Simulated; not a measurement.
# B₂H (doublet): inputs that go wrong at distance B1–H3 = 1.435 Å

4 inputs are run for B₂H (doublet) as typed; the log has to tell whether the result can be used and what must change.

Program: an electronic-structure code, Gaussian basis. Level of theory: the settings change from run to run. These are calculated values, not measurements.

22 further runs of the same task are left out: 1 for a known fault of the program, 14 that didn't finish, 7 set aside as unsound or not needed.

## (1) The system

The geometry derives from a PBE0/def2-TZVP stationary point (not a proven minimum). One bond is set to the value named and the two fragments are kept rigid.

3 atoms, charge 0, spin multiplicity 2.

Atoms are counted from 1 here; the program's logs count them from 0.

Bond lengths: B1–B2 1.523 Å, B1–H3 1.435 Å. Angles: B2–B1–H3 180.0°.

## (2) Attempt 1

The input, in.yaml:

```yaml
crystal:
  periodic: [false, false, false]
  atoms:
    - {symbol: B, position_ang: [0.000000, 0.000000, 0.029237]}
    - {symbol: B, position_ang: [0.000000, 0.000000, -1.493475]}
    - {symbol: H, position_ang: [0.000000, 0.000000, 1.464237]}
basis:
  gaussian: {orbitals: "6-31G*"}
magnetization: {spin_polarized: false, initial_magnetization: 1}
correlation: {method: mp2, frozen_orbitals: {B: 9}}
scf: {omitted_lower_state_checks: [cluster_reference]}
output: {forces: true}
```

The run is started by

```bash
> dft run in.yaml --threads 1 --pin off --events-out ev --progress --plain --max-ram 2393MiB
```

Output:

```text
Functional definition: HF
  name "HF"
  cite "Fock, Z. Phys. 61, 126 (1930) doi:10.1007/BF01340294"
  parent pbe
  exchange = exact_x
  correlation = 0
these checks for a lower state are left out or cut short: cluster_reference
Error: "frozen_orbitals" has no count for H
```

Run time: 0.03 s. Hardware: 1 thread of Arm Neoverse V1, shared host.

Diagnosis: The run was refused. The frozen-orbital counts are incomplete or too large. Fix: leave frozen_orbitals out, or give each element a count that its core has.

## (3) Attempt 2

The input, in.yaml:

```yaml
crystal:
  periodic: [false, false, false]
  atoms:
    - {symbol: B, position_ang: [0.000000, 0.000000, 0.029237]}
    - {symbol: B, position_ang: [0.000000, 0.000000, -1.493475]}
    - {symbol: H, position_ang: [0.000000, 0.000000, 1.464237]}
basis:
  gaussian: {orbitals: 6-31G}
magnetization: {spin_polarized: false, initial_magnetization: 1}
hamiltonian: {xc: r2scan}
correlation: {method: fic_mrcisd_q, electrons: valence, active_space: {window: {electrons: 3, orbitals: 3}}}
```

The command is unchanged.

Output:

```text
Error: invalid value for `correlation.active_space`: it starts from restricted Hartree–Fock orbitals; set hamiltonian.xc: hf without magnetization.spin_polarized
```

Run time: 0.03 s. Hardware: 1 thread of Arm Neoverse V1, shared host.

**Diagnosis.** The run was refused. An active space is asked on a functional's orbitals. To mend it, start from Hartree-Fock.

## (4) Attempt 3

The input, in.yaml:

```yaml
crystal:
  periodic: [false, false, false]
  atoms:
    - {symbol: B, position_ang: [0.000000, 0.000000, 0.029237]}
    - {symbol: B, position_ang: [0.000000, 0.000000, -1.493475]}
    - {symbol: H, position_ang: [0.000000, 0.000000, 1.464237]}
basis:
  gaussian: {orbitals: 6-31G}
magnetization: {spin_polarized: false, initial_magnetization: 1}
correlation: {method: sc_nevpt2, electrons: outside_noble_gas, diis_vectors: 4}
scf: {lower_state_search: off}
output: {forces: true}
```

Same command.

Output:

```text
Error: "diis_vectors" apply only to coupled cluster; leave them out
```

It took 0.03 s on 1 thread of Arm Neoverse V1, shared host.

What is wrong: The run was refused. It says: «"diis_vectors" apply only to coupled cluster».

## (5) Attempt 4

The input, in.yaml:

```yaml
crystal:
  periodic: [false, false, false]
  atoms:
    - {symbol: B, position_ang: [0.000000, 0.000000, 0.029237]}
    - {symbol: B, position_ang: [0.000000, 0.000000, -1.493475]}
    - {symbol: H, position_ang: [0.000000, 0.000000, 1.464237]}
basis:
  gaussian: {orbitals: aug-cc-pVTZ}
magnetization: {spin_polarized: false, initial_magnetization: 1}
correlation: {method: ccsdtq, electrons: all}
output: {forces: true}
```

The command is unchanged.

Output:

```text
Functional definition: HF
  name "HF"
  cite "Fock, Z. Phys. 61, 126 (1930) doi:10.1007/BF01340294"
  parent pbe
  exchange = exact_x
  correlation = 0
1275 factors; integrals over basis functions are off by at most 1.6e-7 eV
mean field evaluation 1: about -1351.5126 eV, gradient 1.1e1 eV
mean field evaluation 2: about -1351.5139 eV, gradient 1.1e1 eV
mean field evaluation 4: about -1352.5097 eV, gradient 1.3e0 eV
mean field evaluation 8: about -1352.5386 eV, gradient 3.5e-4 eV
mean field evaluation 16: about -1352.5353 eV, gradient 4.8e-1 eV
mean field evaluation 32: about -1350.7838 eV, gradient 1.0e-2 eV
mean field evaluation 64: about -1352.7836 eV, gradient 5.6e-5 eV
mean field evaluation 96: about -1351.9841 eV, gradient 7.3e0 eV
mean field evaluation 128: about -1352.5386 eV, gradient 2.3e-2 eV
mean field evaluation 160: about -1350.7694 eV, gradient 1.3e0 eV
mean field evaluation 192: about -1352.5386 eV, gradient 3.5e-2 eV
mean field evaluation 224: about -1350.7582 eV, gradient 1.5e0 eV
mean field evaluation 256: about -1352.7833 eV, gradient 1.5e-1 eV
mean field evaluation 288: about -1352.5386 eV, gradient 5.4e-4 eV
mean field evaluation 320: about -1346.0731 eV, gradient 9.7e-2 eV
mean field -1352.78357291 eV, -49.7138793550 hartree, gradient 2.6e-6 eV, S^2 0.750000; 9 other end points of the search recorded, 0 dependent functions left out
mean field evaluation 352: about -1353.7314 eV, gradient 2.2e0 eV
mean field evaluation 384: about -1352.6256 eV, gradient 2.6e-1 eV
mean field evaluation 416: about -1353.6115 eV, gradient 8.0e-1 eV
mean field evaluation 448: about -1352.5822 eV, gradient 1.1e0 eV
mean field evaluation 480: about -1352.6091 eV, gradient 1.0e0 eV
mean field evaluation 512: about -1352.7511 eV, gradient 3.0e0 eV
mean field evaluation 544: about -1352.7826 eV, gradient 2.4e-1 eV
mean field evaluation 576: about -1352.5382 eV, gradient 2.3e-1 eV
determinant -1352.78357291 eV, -49.7138793550 hartree, with singles and doubles -1358.45245546 eV, -49.9222069460 hartree
determinant -1352.53861133 eV, -49.7048771826 hartree, with singles and doubles -1358.22072773 eV, -49.9136911089 hartree
determinant -1350.78375376 eV, -49.6403873565 hartree, with singles and doubles -1357.13651096 eV, -49.8738468778 hartree
determinant -1352.78357291 eV, -49.7138793550 hartree, with singles and doubles -1358.36490715 eV, -49.9189896049 hartree
determinant -1352.53861133 eV, -49.7048771826 hartree, with singles and doubles -1358.11260823 eV, -49.9097177905 hartree
Error: SIGTERM received: run cancelled behind 594 evaluations of the mean field
```

Wall time 79 s (1 thread of Arm Neoverse V1, shared host).

What is wrong: The run was cut at its time limit. The job is too large for the time given. Cure: a smaller basis or space, or a lower level; a longer limit helps only where the log shows it near its end.

## (6) How the runs ended

```
attempt                       level                  ended                                                  cause    time
      1          MP2 on ROHF/6-31G*                refused  the frozen-orbital counts are incomplete or too large  0.03 s
      2         MRCISD+Q(3,3)/6-31G                refused    an active space is asked on a functional's orbitals  0.03 s
      3           'sc_nevpt2'/6-31G                refused           "diis_vectors" apply only to coupled cluster  0.03 s
      4  CCSDTQ on ROHF/aug-cc-pVTZ  cut at its time limit                the job is too large for the time given    79 s
```

3 refused, 1 cut at its time limit.
